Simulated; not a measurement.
We consider chalcopyrite ZnSiP2, described by RPBE (plane waves, PAW).

Run with plane-wave cutoff 520 eV, 10×10×10 k mesh, Fermi–Dirac smearing 0.01 eV, scalar-relativistic PAW data made under PBE.

Cell (relaxed at this level):

```yaml
crystal:
  lattice:
    - [-2.73399, 2.73399, 5.30645]
    - [2.73399, -2.73399, 5.30645]
    - [2.73399, 2.73399, -5.30645]
  atoms:
    - { symbol: Zn, position: [0.00000, 0.00000, 0.00000] }
    - { symbol: Zn, position: [0.75000, 0.25000, 0.50000] }
    - { symbol: Si, position: [0.50000, 0.50000, 0.00000] }
    - { symbol: Si, position: [0.25000, 0.75000, 0.50000] }
    - { symbol: P, position: [0.87500, 0.85592, 0.48092] }
    - { symbol: P, position: [0.14408, 0.62500, 0.01908] }
    - { symbol: P, position: [0.37500, 0.39408, 0.51908] }
    - { symbol: P, position: [0.60592, 0.12500, 0.98092] }
```

**Question.** Give the computed bulk modulus B0, band gap and pressure derivative B′ of the bulk modulus.

**Answer.** 
- bulk modulus B0: 78.1 GPa
- band gap: 1.49 eV (direct)
- pressure derivative B′ of the bulk modulus: 4.5

Measured, for comparison: band gap 2.1 eV (temperature not stated, not corrected to a static lattice, single crystal, optical, our sources range from 2.07 to 2.30; as tabulated in Martinez et al. (2015), arXiv:1506.05371). Computed (rounded) less measured: band gap -0.61 eV (-0.58 eV to -0.81 eV over the range).

Note: the bulk modulus comes from volumes at which shape and atoms were relaxed.

The computed numbers hold no vibrational or temperature effects.

Computing time: very roughly 16 core-minutes.
